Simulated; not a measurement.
# Re: computed property card

Re:
```yaml
crystal:
  lattice:
    - [2.75832, 0.00000, 0.00000]
    - [-1.37916, 2.38878, 0.00000]
    - [0.00000, 0.00000, 4.46169]
  atoms:
    - { symbol: Re, position: [0.33333, 0.66667, 0.75000] }
    - { symbol: Re, position: [0.66667, 0.33333, 0.25000] }
```

Space group P6_3/mmc (No. 194), hcp (Mg type); conventional cell a = 2.7583 Å, b = 2.7583 Å, c = 4.4617 Å, α = 90.00°, β = 90.00°, γ = 120.00°.

Method: r²SCAN in a plane-wave PAW code. Structure relaxed to zero pressure with the same functional. Other levels are named where they apply.

**Cell and energy**

Volume per atom: 14.70 Å³
Density: 21.04 g/cm³

**Electronic structure**

- Electronic character: metallic (no gap)
- Density of states at the Fermi level: 0.71 states/eV per atom (mean over ±0.08 eV)
- Gap with spin–orbit coupling: none (metallic)

**Mechanics**

- Bulk modulus (Birch–Murnaghan fit) = 388 GPa
- Pressure derivative B′ = 4.4
- Elastic constants (relaxed ions, GPa) = C11 = 636, C12 = 294, C13 = 235, C33 = 695, C44 = 164
- Mechanical stability = stable (all eigenvalues of C positive)
- Hill bulk and shear moduli = 388 and 178 GPa
- Young's modulus = 464 GPa
- Poisson's ratio = 0.30
- Debye temperature from the elastic constants = 395 K

**Phonons**

Highest zone-centre frequency: 14.5 meV
Zone-centre stability: no imaginary mode at Γ

Measured values beside these (the calculation is for a static lattice, so differences also hold thermal and zero-point effects unless the basis says static lattice):

```tsv
quantity	measured	r²SCAN	basis and source
V (Å³/atom)	14.62	14.70	static lattice; 0 K; as given in K. Lejaeghere, V. Van Speybroeck, G. Van Oost et al., Critical reviews in solid state and materials sciences (2013), arXiv:1204.2733
B₀ (GPa)	369	388	static lattice; 0 K; zero-point energy and finite temperature contributions removed; as given in Vázquez-Parga, Fernández-Martínez, Viñes, J. Chem. Theory Comput. (2023), doi:10.1021/acs.jctc.3c00612
C11 (GPa)	616	636	temperature not stated; as given in Michael J. Mehl, Dimitrios A. Papaconstantopoulos, Physical review. B, Condensed matter (1996), arXiv:mtrl-th/9602003
C12 (GPa)	273	294	temperature not stated; as given in Michael J. Mehl, Dimitrios A. Papaconstantopoulos, Physical review. B, Condensed matter (1996), arXiv:mtrl-th/9602003
C13 (GPa)	206	235	temperature not stated; as given in Michael J. Mehl, Dimitrios A. Papaconstantopoulos, Physical review. B, Condensed matter (1996), arXiv:mtrl-th/9602003
C33 (GPa)	683	695	temperature not stated; as given in Michael J. Mehl, Dimitrios A. Papaconstantopoulos, Physical review. B, Condensed matter (1996), arXiv:mtrl-th/9602003
C44 (GPa)	161	164	temperature not stated; as given in Michael J. Mehl, Dimitrios A. Papaconstantopoulos, Physical review. B, Condensed matter (1996), arXiv:mtrl-th/9602003
```

The r²SCAN relaxation kept the symmetry of its start. No spin polarisation was allowed. As this level gives no gap, shear constants depend on the k-mesh and smearing (Fermi–Dirac, 0.1 eV here). As this level gives no gap, phonon frequencies hold no LO–TO term and depend on the k-mesh and smearing (Fermi–Dirac, 0.1 eV here). Axis ratios of metals converge slowly with the k-mesh, so a and c are less sure than the volume. Scalar-relativistic: spin–orbit coupling is off unless named, which matters more the heavier the elements.

Potentials: the later of the program's two PAW sets.
